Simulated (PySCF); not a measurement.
**NClO (nitrosyl chloride) at PBE/STO-6G**

What is the vertical ionisation energy of NClO (nitrosyl chloride) at PBE/STO-6G? 

Program for the calculation: PySCF 2.14.0.

19 further runs of the same task are left out: 8 that didn't finish, 11 set aside as unsound or not needed.

## 1. The system as given

NClO has 3 atoms, charge 0, and is taken as a singlet. As SMILES, `O=NCl`. The coordinates come from a GFN2-xTB relaxation.

Bond lengths: O1–N2 1.163 Å, N2–Cl3 1.793 Å. Angles: O1–N2–Cl3 115.6°.

## 2. A single-point energy at PBE/STO-6G

Contents of calc.py:

```python
from pyscf import gto, dft

mol = gto.Mole()
mol.atom = [
    ('O', (0.995450, -0.326040, 0.512650)),
    ('N', (0.005860, -0.551390, -0.056070)),
    ('Cl', (-1.001310, 0.877440, -0.456580)),
]
mol.max_memory = 1860
mol.basis = 'sto-6g'
mol.verbose = 4
mol.build()

myscf = dft.RKS(mol)
myscf.xc = 'pbe'
myscf.conv_tol = 1e-10
myscf.grids.level = 5
myscf.kernel()
if not myscf.converged:
    myscf = myscf.newton().run(myscf.mo_coeff, myscf.mo_occ)

e_final = myscf.e_tot
print('Final energy', e_final)
```

Run with:

```bash
$ OMP_NUM_THREADS=1 python calc.py
```

The program printed:

```text
PySCF version 2.14.0

[INPUT] num. atoms = 3
[INPUT] num. electrons = 32
[INPUT] charge = 0
[INPUT] spin (= nelec alpha-beta = 2S) = 0
[INPUT] symmetry False subgroup None
[INPUT] Mole.unit = angstrom
[INPUT] Symbol           X                Y                Z      unit          X                Y                Z       unit  Magmom
[INPUT]  1 O      0.995450000000  -0.326040000000   0.512650000000 AA    1.881127870698  -0.616126305653   0.968768097758 Bohr   0.0
[INPUT]  2 N      0.005860000000  -0.551390000000  -0.056070000000 AA    0.011073795090  -1.041976087824  -0.105956943804 Bohr   0.0
[INPUT]  3 Cl    -1.001310000000   0.877440000000  -0.456580000000 AA   -1.892201665788   1.658121290738  -0.862811153954 Bohr   0.0

nuclear repulsion = 89.0885641129567
number of shells = 11
number of NR pGTOs = 114
number of NR cGTOs = 19
basis = sto-6g
ecp = {}

******** <class 'pyscf.dft.rks.RKS'> ********
method = RKS
initial guess = minao
damping factor = 0
level_shift factor = 0
DIIS = <class 'pyscf.scf.diis.CDIIS'>
diis_start_cycle = 1
diis_space = 8
diis_damp = 0
SCF conv_tol = 1e-10
SCF conv_tol_grad = None
SCF max_cycles = 50
direct_scf = True
direct_scf_tol = 1e-13
XC library pyscf.dft.libxc version 7.0.0
    S. Lehtola, C. Steigemann, M. J.T. Oliveira, and M. A.L. Marques.,  SoftwareX 7, 1–5 (2018)
XC functionals = pbe
    J. P. Perdew, K. Burke, and M. Ernzerhof.,  Phys. Rev. Lett. 77, 3865 (1996)
    J. P. Perdew, K. Burke, and M. Ernzerhof.,  Phys. Rev. Lett. 78, 1396 (1997)
    J. P. Perdew, K. Burke, and M. Ernzerhof.,  Phys. Rev. Lett. 77, 3865 (1996)
    J. P. Perdew, K. Burke, and M. Ernzerhof.,  Phys. Rev. Lett. 78, 1396 (1997)
radial grids:
    Treutler-Ahlrichs [JCP 102, 346 (1995); DOI:10.1063/1.469408] (M4) radial grids

becke partition: Becke, JCP 88, 2547 (1988); DOI:10.1063/1.454033
pruning grids: <function nwchem_prune>
grids dens level: 5
symmetrized grids: False
atomic radii adjust function: <function treutler_atomic_radii_adjust>
small_rho_cutoff = 0
Set gradient conv threshold to 1e-05
Initial guess from minao.
tot grids = 128144
init E= -587.930247792927
  HOMO = -0.254264388994885  LUMO = -0.0979076454892424  gap/eV = 4.25468
cycle= 1 E= -587.567064868737  delta_E= 0.363  |g|= 0.534  |ddm|= 2.81
  HOMO = -0.150267379671094  LUMO = -0.131116879585805  gap/eV = 0.52111
cycle= 2 E= -586.494688462058  delta_E= 1.07  |g|= 1.67  |ddm|= 3.12
  HOMO = -0.15253153315734  LUMO = -0.0424952414081528  gap/eV = 2.99424
cycle= 3 E= -587.283659169325  delta_E= -0.789  |g|= 1.23  |ddm|= 3.17
  HOMO = -0.17170763756369  LUMO = -0.0936240467736326  gap/eV = 2.12476
cycle= 4 E= -587.660328205843  delta_E= -0.377  |g|= 0.165  |ddm|= 1.68
  HOMO = -0.171441071102853  LUMO = -0.087897240883839  gap/eV = 2.27334
cycle= 5 E= -587.672653495373  delta_E= -0.0123  |g|= 0.0285  |ddm|= 0.325
  HOMO = -0.170953151125607  LUMO = -0.0860543511178624  gap/eV = 2.31021
cycle= 6 E= -587.672882201525  delta_E= -0.000229  |g|= 0.00289  |ddm|= 0.0298
  HOMO = -0.170903077821597  LUMO = -0.0857843733238704  gap/eV = 2.31620
cycle= 7 E= -587.672884663724  delta_E= -2.46e-06  |g|= 0.000171  |ddm|= 0.00376
  HOMO = -0.170892948850239  LUMO = -0.085763197933545  gap/eV = 2.31650
cycle= 8 E= -587.672884676963  delta_E= -1.32e-08  |g|= 5.8e-05  |ddm|= 0.000477
  HOMO = -0.170891895988059  LUMO = -0.0857594553714622  gap/eV = 2.31657
cycle= 9 E= -587.672884678507  delta_E= -1.54e-09  |g|= 1.7e-06  |ddm|= 0.00012
  HOMO = -0.170891935976925  LUMO = -0.0857596002261449  gap/eV = 2.31657
cycle= 10 E= -587.672884678509  delta_E= -1.59e-12  |g|= 2.18e-07  |ddm|= 3.24e-06
  HOMO = -0.170891929329197  LUMO = -0.0857595864661699  gap/eV = 2.31657
Extra cycle  E= -587.672884678509  delta_E=    0  |g|= 8.19e-07  |ddm|= 1.13e-06
converged SCF energy = -587.672884678509
Final energy -587.6728846785087
```

Run time: 2.8 s. Hardware: 1 thread of AMD EPYC 7R43 (Zen 3), shared host; peak memory 0.19 GiB.

## 3. The doublet cation

Contents of input.py:

```python
from pyscf import gto, dft

mol = gto.M(
    atom='''
O      1.881128    -0.616126     0.968768
N      0.011074    -1.041976    -0.105957
Cl    -1.892202     1.658121    -0.862811
''',
    spin=1,
    verbose=3,
    basis='sto-6g',
    unit='bohr',
    charge=1,
    max_memory=1860,
)

mf = dft.UKS(mol, xc='pbe')
mf.conv_tol = 1e-10
mf.grids.level = 5
mf.kernel()
if not mf.converged:
    mf = mf.newton().run(mf.mo_coeff, mf.mo_occ)

e_tot = mf.e_tot
print('E = %.10f Eh' % e_tot)
```

Run with:

```bash
$ OMP_NUM_THREADS=1 python input.py
```

The program printed:

```text
converged SCF energy = -587.311686750723  <S^2> = 0.7537803  2S+1 = 2.0037767
E = -587.3116867507 Eh
```

Run time: 4.8 s. Hardware: 1 thread of AMD EPYC 7R43 (Zen 3), shared host; peak memory 0.2 GiB.

## 4. Outcome

Level: PBE/STO-6G.

| quantity | value |
| --- | --- |
| singlet NClO: total energy | -587.67288 Eh |
| singlet NClO: dipole moment | 1.28 D |
| singlet NClO: HOMO energy | -4.65 eV |
| singlet NClO: LUMO energy | -2.33 eV |
| singlet NClO: HOMO–LUMO gap | 2.32 eV |
| doublet cation: total energy | -587.31169 Eh |
| doublet cation: HOMO energy (highest over α and β) | -15.86 eV |
| doublet cation: LUMO energy (lowest over α and β) | -14.93 eV |
| doublet cation: ⟨S²⟩ | 0.754 |
| vertical ionisation energy (to the doublet cation) | 9.829 eV |

**Reading.** Removing an electron at fixed nuclei costs 9.83 eV (227 kcal/mol). The negative HOMO energy of the first species, 4.65 eV, lies 5.18 eV below that difference. In a minimal basis such a difference can be off by several eV, whatever the method. Mulliken charges (doublet cation) run from +0.28 on O1 to +0.44 on Cl3.
